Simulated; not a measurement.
# The cluster Zn2S+ (doublet): one molecule under many settings

How do the results and run time of the cluster Zn2S+ (doublet) respond when the settings are drawn wide?

Computed with an electronic-structure code, Gaussian basis. Level: the settings change from run to run.

1 further run of the same task is left out (set aside as unsound or not needed). Runs told in other sessions of the task aren't counted.

### Step 1. The geometry

The geometry comes from an earlier relaxation with r2SCAN-D4 in a triple-zeta def2 set; it is a stationary point.

3 atoms, charge 1, spin multiplicity 2.

Atoms are counted from 1 here; the program's logs count them from 0.

Bond lengths: Zn1–S3 2.176 Å, Zn2–S3 2.176 Å. Angles: Zn1–S3–Zn2 112.8°.

### Step 2. revPBE0/6-31G*

Options: D3(BJ) with three-body dispersion, high accuracy.

Contents of in.yaml:

```yaml
crystal:
  periodic: [false, false, false]
  atoms:
    - {symbol: Zn, position_ang: [1.472877, -0.137966, 1.121672]}
    - {symbol: Zn, position_ang: [-1.810344, -0.019988, -0.410864]}
    - {symbol: S, position_ang: [0.337467, 0.157953, -0.710808]}
basis:
  gaussian: {orbitals: "6-31G*"}
total_charge: 1
magnetization: {spin_polarized: true, initial_magnetization: 1}
hamiltonian: {xc: {name: revPBE0}, dispersion: d3bjatm}
accuracy: high
scf: {omitted_lower_state_checks: [starts]}
output: {forces: true}
```

Run with:

```
dft run in.yaml --threads 4 --pin off --events-out ev --progress --plain --max-ram 3916MiB
```

The program printed:

```text
Functional definition: revPBE0
  name "revPBE0"
  cite "Zhang & Yang, Phys. Rev. Lett. 80, 890 (1998) doi:10.1103/PhysRevLett.80.890"
  cite "Adamo & Barone, J. Chem. Phys. 110, 6158 (1999) doi:10.1063/1.478522"
  cite "Perdew, Burke & Ernzerhof, Phys. Rev. Lett. 77, 3865 (1996) doi:10.1103/PhysRevLett.77.3865"
  parameter a = 0.25
  parameter kappa = 1.245
  parameter beta = 0.06672455060314922
  exchange = (1 - a)*pbe_x(kappa = kappa, mu = beta*pi^2/3) + a*exact_x
  correlation = pbe_c(beta = beta)
these checks for a lower state are left out or cut short: starts
1589 factors; integrals over basis functions are off by at most 6.3e-9 eV
mean field evaluation 1: about -107629.0938 eV, gradient 4.1e1 eV
mean field evaluation 2: about -107572.2648 eV, gradient 8.5e1 eV
mean field evaluation 4: about -107639.6850 eV, gradient 5.8e0 eV
mean field evaluation 8: about -107639.8627 eV, gradient 2.4e-1 eV
mean field evaluation 16: about -107639.8631 eV, gradient 6.4e-5 eV
mean field -107639.86313201 eV, -3955.6920091818 hartree, gradient 5.1e-8 eV, S^2 0.760081; 0 other end points of the search recorded, 0 dependent functions left out
the calculation of the forces begins
reference -107639.86313501 eV, -3955.6920092918 hartree; 38, 37 occupied and 53, 54 virtual orbitals, 1589 factors
Total energy: -107640.06035166 eV, -3955.6992568699 hartree
Atom 0 at     1.472877    -0.137966     1.121672 Å, force     0.043323     0.034794    -0.165362 eV/Å
Atom 1 at    -1.810344    -0.019988    -0.410864 Å, force     0.100927     0.032724    -0.138474 eV/Å
Atom 2 at     0.337467     0.157953    -0.710808 Å, force    -0.144250    -0.067517     0.303836 eV/Å
Dipole moment:    -0.333942    -0.156304     0.703386 e Å
Checks for a lower state left out: starts
```

Run time: 8 s. Hardware: 4 threads of Arm Neoverse V1, shared host.

Largest force 0.343 eV/Å, ⟨S²⟩ 0.760.

### Step 3. r2SCAN/def2-SVP

Options: multiplicity 4, D3(BJ) dispersion, relativity set to none.

Contents of in.yaml:

```yaml
crystal:
  periodic: [false, false, false]
  atoms:
    - {symbol: Zn, position_ang: [1.472877, -0.137966, 1.121672]}
    - {symbol: Zn, position_ang: [-1.810344, -0.019988, -0.410864]}
    - {symbol: S, position_ang: [0.337467, 0.157953, -0.710808]}
basis:
  gaussian: {orbitals: def2-SVP}
total_charge: 1
magnetization: {spin_polarized: true, initial_magnetization: 3}
hamiltonian: {xc: {name: r2SCAN}, dispersion: d3bj, pseudopotentials: {relativity: none}}
scf: {omitted_lower_state_checks: [starts]}
```

Launched as before.

The program printed, shortened:

```text
Warning: the engine holds no damping parameters fitted to this dispersion correction and functional, so the run takes those fitted to r2scan beside the three-body term, which d3bj leaves out (hamiltonian.dispersion, under Limitations)
Functional definition: r2SCAN
  name "r2SCAN"
  cite "Furness, Kaplan, Ning, Perdew & Sun, J. Phys. Chem. Lett. 11, 8208 (2020) doi:10.1021/acs.jpclett.0c02405"
  cite "Furness, Kaplan, Ning, Perdew & Sun, J. Phys. Chem. Lett. 11, 9248 (2020) doi:10.1021/acs.jpclett.0c03077"
  parent r2scan
[...]
921 factors; their error is unknown
[...]
mean field -107647.06345504 eV, -3955.9566161723 hartree, gradient 6.8e-6 eV, S^2 3.758960; 0 other end points of the search recorded, 0 dependent functions left out
reference -107647.06348015 eV, -3955.9566170952 hartree; 39, 36 occupied and 41, 44 virtual orbitals, 921 factors
Total energy: -107647.08713153 eV, -3955.9574862673 hartree
Checks for a lower state left out: starts
```

Wall time 4 s (4 threads of Arm Neoverse V1, shared host).

⟨S²⟩ 3.759.

### Step 4. revPBE/def2-mTZVPP

Set apart from the defaults: charge +2, multiplicity 1, a grid of angular degree 23.

Contents of in.yaml:

```yaml
crystal:
  periodic: [false, false, false]
  atoms:
    - {symbol: Zn, position_ang: [1.472877, -0.137966, 1.121672]}
    - {symbol: Zn, position_ang: [-1.810344, -0.019988, -0.410864]}
    - {symbol: S, position_ang: [0.337467, 0.157953, -0.710808]}
basis:
  gaussian: {orbitals: def2-mTZVPP, final_grid: {core_spheres: 8, valence_spheres: 7, degree: 23}}
total_charge: 2
hamiltonian: {xc: {name: revPBE}}
scf: {omitted_lower_state_checks: [starts]}
output: {forces: true}
```

Same command.

The program printed, shortened:

```text
Functional definition: revPBE
  name "revPBE"
  cite "Zhang & Yang, Phys. Rev. Lett. 80, 890 (1998) doi:10.1103/PhysRevLett.80.890"
  cite "Perdew, Burke & Ernzerhof, Phys. Rev. Lett. 77, 3865 (1996) doi:10.1103/PhysRevLett.77.3865"
[...]
1004 factors; their error is unknown
[...]
mean field -107646.59353556 eV, -3955.9393469500 hartree, gradient 1.0e-5 eV, S^2 0.000000; 0 other end points of the search recorded, 0 dependent functions left out
[...]
reference -107646.59359113 eV, -3955.9393489923 hartree; 37, 37 occupied and 56, 56 virtual orbitals, 1004 factors
Total energy: -107646.59359113 eV, -3955.9393489923 hartree
Atom 0 at     1.472877    -0.137966     1.121672 Å, force     0.223036    -0.091011     0.527841 eV/Å
Atom 1 at    -1.810344    -0.019988    -0.410864 Å, force    -0.552393    -0.063147     0.165887 eV/Å
Atom 2 at     0.337467     0.157953    -0.710808 Å, force     0.329357     0.154158    -0.693728 eV/Å
Dipole moment:    -0.279065    -0.130618     0.587798 e Å
Checks for a lower state left out: starts
```

Wall time 0.6 s (4 threads of Arm Neoverse V1, shared host).

Largest force 0.783 eV/Å.

### Step 5. B3LYP5/def2-TZVPD

Set apart from the defaults: the search for lower states set to off.

Contents of in.yaml:

```yaml
crystal:
  periodic: [false, false, false]
  atoms:
    - {symbol: Zn, position_ang: [1.472877, -0.137966, 1.121672]}
    - {symbol: Zn, position_ang: [-1.810344, -0.019988, -0.410864]}
    - {symbol: S, position_ang: [0.337467, 0.157953, -0.710808]}
basis:
  gaussian: {orbitals: def2-TZVPD}
total_charge: 1
magnetization: {spin_polarized: true, initial_magnetization: 1}
hamiltonian: {xc: {name: B3LYP5}}
scf: {lower_state_search: off}
```

Same command.

The program printed, shortened:

```text
Functional definition: B3LYP5
  name "B3LYP5"
  cite "Stephens, Devlin, Chabalowski & Frisch, J. Phys. Chem. 98, 11623 (1994) doi:10.1021/j100096a001"
  cite "Becke, Phys. Rev. A 38, 3098 (1988) doi:10.1103/PhysRevA.38.3098"
  cite "Lee, Yang & Parr, Phys. Rev. B 37, 785 (1988) doi:10.1103/PhysRevB.37.785"
  cite "Vosko, Wilk & Nusair, Can. J. Phys. 58, 1200 (1980) doi:10.1139/p80-159"
[...]
1117 factors; integrals over basis functions are off by at most 1.4e-3 eV
[...]
mean field -107663.09980716 eV, -3956.5459412431 hartree, gradient 6.7e-6 eV, S^2 0.757495; 0 other end points of the search recorded, 0 dependent functions left out
reference -107663.10003588 eV, -3956.5459496484 hartree; 38, 37 occupied and 110, 111 virtual orbitals, 1117 factors
Total energy: -107663.10003588 eV, -3956.5459496484 hartree
Checks for a lower state left out: stability, starts, cluster_reference, orbital_swaps, neighbouring_geometries, increment
```

Wall time 2.3 s (4 threads of Arm Neoverse V1, shared host).

⟨S²⟩ 0.757.

### Step 6. The runs in one table

```tsv
level	charge	multiplicity	geometry	functions	energy (eV)	time
revPBE0/6-31G*	1	2	relaxed	91	-107640.060	8 s
r2SCAN/def2-SVP	1	4	relaxed	80	-107647.087	4 s
revPBE/def2-mTZVPP	2	1	relaxed	93	-107646.594	0.6 s
B3LYP5/def2-TZVPD	1	2	relaxed	148	-107663.100	2.3 s
```

### Step 7. Outcome

| quantity | value |
| --- | --- |
| runs | 4 |
| quickest | revPBE/def2-mTZVPP, 0.6 s |
| slowest | revPBE0/6-31G*, 8 s |
| spread of total energies, same state and geometry | 23.0 eV |

Run time spans a factor of 13, from revPBE/def2-mTZVPP to revPBE0/6-31G*. The jobs differ in tasks and options as well as level. The totals spread over 23 eV; they can't be compared across methods or bases. At the r2SCAN-D4/def2-TZVP geometry and in the same state, the sound runs without point charges leave forces up to 0.34 eV/Å (revPBE0/6-31G*).
